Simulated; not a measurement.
Input:

InSb:
```yaml
crystal:
  lattice:
    - [0.00000, 3.25946, 3.25946]
    - [3.25946, 0.00000, 3.25946]
    - [3.25946, 3.25946, 0.00000]
  atoms:
    - { symbol: Sb, position: [0.75000, 0.75000, 0.75000] }
    - { symbol: In, position: [0.00000, 0.00000, 0.00000] }
```

This is the PBEsol-relaxed structure.

Task: All from PBEsol in a plane-wave PAW code, unless another level is named. Estimate the Poisson's ratio.

Result: 0.29.

Task: Predict the elastic constants (relaxed ions, GPa).

Result: C11 = 61.2, C12 = 33.5, C44 = 27.2.

Space group F-43m (zinc blende). Symmetry was held in the PBEsol relaxation. The measured gap is 0.26 eV (E0, Γ; static lattice; as given in arXiv:2302.06325), which this level misses. As this level gives no gap, shear constants depend on the k-mesh and smearing (Fermi–Dirac, 0.1 eV here). Spin–orbit coupling is left out wherever it is not named.

Potentials: the later of the program's two PAW sets.
